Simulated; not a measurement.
# CH4FNS: Born-Oppenheimer dynamics

What does CH4FNS do in its first 30 fs with a Langevin thermostat, with the temperature set to 300 K?

Computed with an electronic-structure code, Gaussian basis. Level: BLYP/6-31G* with D3(BJ) dispersion.

### Step 1. The geometry

An earlier PBE0-D4/def2-TZVP relaxation fixed the geometry.

SMILES `NC(F)S`, 8 atoms, charge 0, spin multiplicity 1.

Atoms are counted from 1 here; the program's logs count them from 0.

Bond lengths: N1–C2 1.406 Å, N1–H5 1.011 Å, N1–H6 1.008 Å, C2–F3 1.377 Å, C2–S4 1.827 Å, C2–H7 1.091 Å, S4–H8 1.343 Å. Angles: C2–N1–H5 113.9°, C2–N1–H6 113.4°, H5–N1–H6 111.4°, N1–C2–F3 110.2°, N1–C2–S4 111.6°, N1–C2–H7 109.8°, F3–C2–S4 108.3°, F3–C2–H7 107.1°, S4–C2–H7 109.7°, C2–S4–H8 96.8°.

### Step 2. Dynamics

File in.yaml:

```yaml
crystal:
  periodic: [false, false, false]
  atoms:
    - {symbol: N, position_ang: [0.023816, 1.141458, -0.511124]}
    - {symbol: C, position_ang: [0.344473, -0.050985, 0.161409]}
    - {symbol: F, position_ang: [1.440742, -0.645136, -0.422936]}
    - {symbol: S, position_ang: [-1.041591, -1.240130, 0.122248]}
    - {symbol: H, position_ang: [-0.531046, 1.005001, -1.344635]}
    - {symbol: H, position_ang: [-0.380970, 1.842592, 0.088564]}
    - {symbol: H, position_ang: [0.612276, 0.168319, 1.196016]}
    - {symbol: H, position_ang: [-0.375400, -2.278219, 0.654657]}
basis:
  gaussian: {orbitals: "6-31G*"}
hamiltonian: {xc: {name: BLYP}, dispersion: d3bj}
md: {timestep: 1 fs, n_steps: 30, ensemble: nvt_langevin, temperature: 300, initial_velocities: maxwell_boltzmann, friction: 0.01, seed: 250}
```

Started as:

```console
dft run in.yaml --threads 2 --pin off --events-out ev --progress --plain --max-ram 4352MiB
```

What it wrote:

```text
Functional definition: BLYP
  name "BLYP"
  cite "Becke, Phys. Rev. A 38, 3098 (1988) doi:10.1103/PhysRevA.38.3098"
  cite "Lee, Yang & Parr, Phys. Rev. B 37, 785 (1988) doi:10.1103/PhysRevB.37.785"
  parameter beta = 0.0042
  parameter a = 0.04918
  parameter b = 0.132
  parameter c = 0.2533
  parameter d = 0.349
  exchange = b88_x(beta = beta)
  correlation = lyp_c(a = a, b = b, c = c, d = d)
865 factors; their error is unknown
mean field evaluation 1: about -16135.6353 eV, gradient 5.6e1 eV
mean field evaluation 2: about -16117.0315 eV, gradient 1.0e2 eV
mean field evaluation 4: about -16141.7600 eV, gradient 6.7e0 eV
mean field evaluation 8: about -16141.8561 eV, gradient 1.6e-1 eV
mean field evaluation 16: about -16141.7990 eV, gradient 2.3e-4 eV
mean field -16141.79902192 eV, -593.2001727514 hartree, gradient 1.3e-5 eV, S^2 0.000000; 0 other end points of the search recorded, 0 dependent functions left out
the calculation of the forces begins
reference -16141.79927443 eV, -593.2001820307 hartree; 21, 21 occupied and 51, 51 virtual orbitals, 865 factors
md step     0: t =     0.00 fs  T =   262.5 K  F+E_penalty+E_count = -16142.10689533 eV  E_kin = 0.271446 eV  (27 SCF iters)
these checks for a lower state are left out or cut short: starts, cluster_reference, orbital_swaps, neighbouring_geometries, increment
865 factors; their error is unknown
mean field -16141.77024973 eV, -593.1991153926 hartree, gradient 2.2e-5 eV, S^2 0.000000; 0 other end points of the search recorded, 0 dependent functions left out
the calculation of the forces begins
reference -16141.77050189 eV, -593.1991246593 hartree; 21, 21 occupied and 51, 51 virtual orbitals, 865 factors
md step     1: t =     1.00 fs  T =   249.8 K  F+E_penalty+E_count = -16142.07805795 eV  E_kin = 0.258361 eV  (28 SCF iters, 3 dispersion substeps)
these checks for a lower state are left out or cut short: starts, cluster_reference, orbital_swaps, neighbouring_geometries, increment
865 factors; their error is unknown
mean field evaluation 32: about -16141.7498 eV, gradient 2.2e-5 eV
mean field -16141.74978801 eV, -593.1983634383 hartree, gradient 2.2e-5 eV, S^2 0.000000; 0 other end points of the search recorded, 0 dependent functions left out
the calculation of the forces begins
reference -16141.75003969 eV, -593.1983726873 hartree; 21, 21 occupied and 51, 51 virtual orbitals, 865 factors
md step     2: t =     2.00 fs  T =   233.9 K  F+E_penalty+E_count = -16142.05724193 eV  E_kin = 0.241853 eV  (28 SCF iters, 3 dispersion substeps)
[... from here on, the SCF cycles and remarks between the steps are left out ...]
md step     3: t =     3.00 fs  T =   220.0 K  F+E_penalty+E_count = -16142.05756029 eV  E_kin = 0.227468 eV  (28 SCF iters, 3 dispersion substeps)
md step     4: t =     4.00 fs  T =   244.2 K  F+E_penalty+E_count = -16142.06759975 eV  E_kin = 0.252512 eV  (28 SCF iters, 3 dispersion substeps)
md step     5: t =     5.00 fs  T =   246.1 K  F+E_penalty+E_count = -16142.07021361 eV  E_kin = 0.254501 eV  (28 SCF iters, 3 dispersion substeps)
md step     6: t =     6.00 fs  T =   248.8 K  F+E_penalty+E_count = -16142.05991422 eV  E_kin = 0.257304 eV  (28 SCF iters, 3 dispersion substeps)
md step     7: t =     7.00 fs  T =   235.7 K  F+E_penalty+E_count = -16142.04527906 eV  E_kin = 0.243763 eV  (28 SCF iters, 3 dispersion substeps)
md step     8: t =     8.00 fs  T =   228.0 K  F+E_penalty+E_count = -16142.04071059 eV  E_kin = 0.235746 eV  (28 SCF iters, 3 dispersion substeps)
md step     9: t =     9.00 fs  T =   220.8 K  F+E_penalty+E_count = -16142.04856870 eV  E_kin = 0.228364 eV  (28 SCF iters, 3 dispersion substeps)
md step    10: t =    10.00 fs  T =   283.4 K  F+E_penalty+E_count = -16142.06025279 eV  E_kin = 0.293073 eV  (29 SCF iters, 3 dispersion substeps)
md step    11: t =    11.00 fs  T =   295.8 K  F+E_penalty+E_count = -16142.07624270 eV  E_kin = 0.305913 eV  (28 SCF iters, 3 dispersion substeps)
md step    12: t =    12.00 fs  T =   310.6 K  F+E_penalty+E_count = -16142.08315772 eV  E_kin = 0.321163 eV  (28 SCF iters, 3 dispersion substeps)
md step    13: t =    13.00 fs  T =   294.6 K  F+E_penalty+E_count = -16142.06471999 eV  E_kin = 0.304647 eV  (28 SCF iters, 3 dispersion substeps)
md step    14: t =    14.00 fs  T =   272.3 K  F+E_penalty+E_count = -16142.03944297 eV  E_kin = 0.281557 eV  (29 SCF iters, 3 dispersion substeps)
md step    15: t =    15.00 fs  T =   245.8 K  F+E_penalty+E_count = -16142.02697140 eV  E_kin = 0.254164 eV  (29 SCF iters, 3 dispersion substeps)
md step    16: t =    16.00 fs  T =   253.5 K  F+E_penalty+E_count = -16142.03308082 eV  E_kin = 0.262126 eV  (31 SCF iters, 3 dispersion substeps)
md step    17: t =    17.00 fs  T =   260.8 K  F+E_penalty+E_count = -16142.03964811 eV  E_kin = 0.269720 eV  (31 SCF iters, 3 dispersion substeps)
md step    18: t =    18.00 fs  T =   262.5 K  F+E_penalty+E_count = -16142.03491178 eV  E_kin = 0.271446 eV  (50 SCF iters, 3 dispersion substeps)
md step    19: t =    19.00 fs  T =   264.6 K  F+E_penalty+E_count = -16142.02671334 eV  E_kin = 0.273606 eV  (31 SCF iters, 3 dispersion substeps)
md step    20: t =    20.00 fs  T =   253.3 K  F+E_penalty+E_count = -16142.01895063 eV  E_kin = 0.261940 eV  (31 SCF iters, 3 dispersion substeps)
md step    21: t =    21.00 fs  T =   254.7 K  F+E_penalty+E_count = -16142.01015699 eV  E_kin = 0.263378 eV  (31 SCF iters, 3 dispersion substeps)
md step    22: t =    22.00 fs  T =   243.2 K  F+E_penalty+E_count = -16141.99500155 eV  E_kin = 0.251457 eV  (32 SCF iters, 3 dispersion substeps)
md step    23: t =    23.00 fs  T =   255.1 K  F+E_penalty+E_count = -16141.98126585 eV  E_kin = 0.263817 eV  (31 SCF iters, 3 dispersion substeps)
md step    24: t =    24.00 fs  T =   274.8 K  F+E_penalty+E_count = -16141.98059011 eV  E_kin = 0.284160 eV  (32 SCF iters, 3 dispersion substeps)
md step    25: t =    25.00 fs  T =   286.6 K  F+E_penalty+E_count = -16141.98836702 eV  E_kin = 0.296326 eV  (31 SCF iters, 3 dispersion substeps)
md step    26: t =    26.00 fs  T =   299.0 K  F+E_penalty+E_count = -16141.99145471 eV  E_kin = 0.309182 eV  (31 SCF iters, 3 dispersion substeps)
md step    27: t =    27.00 fs  T =   277.4 K  F+E_penalty+E_count = -16141.98299444 eV  E_kin = 0.286822 eV  (30 SCF iters, 3 dispersion substeps)
md step    28: t =    28.00 fs  T =   273.7 K  F+E_penalty+E_count = -16141.97559897 eV  E_kin = 0.283063 eV  (31 SCF iters, 3 dispersion substeps)
md step    29: t =    29.00 fs  T =   246.8 K  F+E_penalty+E_count = -16141.97889218 eV  E_kin = 0.255194 eV  (31 SCF iters, 3 dispersion substeps)
these checks for a lower state are left out or cut short: starts, cluster_reference, orbital_swaps, neighbouring_geometries, increment
865 factors; their error is unknown
mean field -16141.69244413 eV, -593.1962560896 hartree, gradient 2.6e-5 eV, S^2 0.000000; 0 other end points of the search recorded, 0 dependent functions left out
the calculation of the forces begins
reference -16141.69269583 eV, -593.1962653394 hartree; 21, 21 occupied and 51, 51 virtual orbitals, 865 factors
865 factors; their error is unknown
mean field evaluation 256: about -16141.7510 eV, gradient 3.0e-1 eV
mean field -16141.69244413 eV, -593.1962560896 hartree, gradient 2.7e-5 eV, S^2 0.000000; 1 other end points of the search recorded, 0 dependent functions left out
the calculation of the forces begins
reference -16141.69269583 eV, -593.1962653394 hartree; 21, 21 occupied and 51, 51 virtual orbitals, 865 factors
md step    30: t =    30.00 fs  T =   255.4 K  F+E_penalty+E_count = -16141.99496589 eV  E_kin = 0.264152 eV  (49 SCF iters, 3 dispersion substeps)
Total energy: -16141.99521759 eV, -593.2073828091 hartree
Atom 0 at     0.107403     1.081702    -0.439362 Å, force     0.355748    -0.263396    -0.739147 eV/Å
Atom 1 at     0.496391    -0.141962     0.157981 Å, force    -0.744655    -0.255511     1.163540 eV/Å
Atom 2 at     1.531909    -0.784912    -0.498099 Å, force    -0.348003    -0.250891    -0.463130 eV/Å
Atom 3 at    -1.174917    -1.199435     0.217691 Å, force     0.977602     0.106183    -0.114881 eV/Å
Atom 4 at    -0.676070     1.003254    -1.103028 Å, force     0.315036    -0.073257     0.120588 eV/Å
Atom 5 at    -0.072527     1.811983     0.220353 Å, force    -0.101933     0.657228     0.649917 eV/Å
Atom 6 at     0.858390    -0.048039     1.217881 Å, force    -0.459675     0.299966    -0.671869 eV/Å
Atom 7 at    -0.613441    -2.426171     0.364456 Å, force     0.005881    -0.220323     0.054981 eV/Å
Dipole moment:    -0.083703     0.248728     0.224791 e Å
```

It took 28 s on 2 threads of Arm Neoverse V2, shared host.

### Step 3. Frames and traces

Every 2 steps, with energies from the start:

```
time (fs)  T (K)  potential (meV)  C2–S4 (Å)
      0.0    262              0.0      1.827
      2.0    234             49.7      1.823
      4.0    244             39.3      1.823
      6.0    249             47.0      1.829
      8.0    228             66.2      1.838
     10.0    283             46.6      1.850
     12.0    311             23.7      1.864
     14.0    272             67.5      1.879
     16.0    253             73.8      1.896
     18.0    263             72.0      1.914
     20.0    253             87.9      1.934
     22.0    243            111.9      1.950
     24.0    275            126.3      1.962
     26.0    299            115.4      1.971
     28.0    274            131.3      1.976
     30.0    255            111.9      1.979
```

Positions (Å) and forces (eV/Å) at 30.0 fs:

```xyz
8

N     0.107    1.082   -0.439    0.356   -0.263   -0.739
C     0.496   -0.142    0.158   -0.745   -0.256    1.164
F     1.532   -0.785   -0.498   -0.348   -0.251   -0.463
S    -1.175   -1.199    0.218    0.978    0.106   -0.115
H    -0.676    1.003   -1.103    0.315   -0.073    0.121
H    -0.073    1.812    0.220   -0.102    0.657    0.650
H     0.858   -0.048    1.218   -0.460    0.300   -0.672
H    -0.613   -2.426    0.364    0.006   -0.220    0.055
```

### Step 4. What came out

| quantity | value |
| --- | --- |
| length | 30 steps of 1.0 fs |
| temperature, first and last frame | 262, 255 K |
| temperature, second half | mean 263 K, from 243 to 299 K |
| swing of the potential | 131 meV |
| range of C2–S4 | 1.823 to 1.979 Å |

**Reading.** The temperature starts at 262 K and ranges from 220 to 311 K; in so small a system it swings widely. The first value differs from the one set because the log counts other degrees of freedom than the draw of velocities did. C2–S4 swings most, by 0.16 Å; no bond breaks. A run of 30 fs gives no averages.
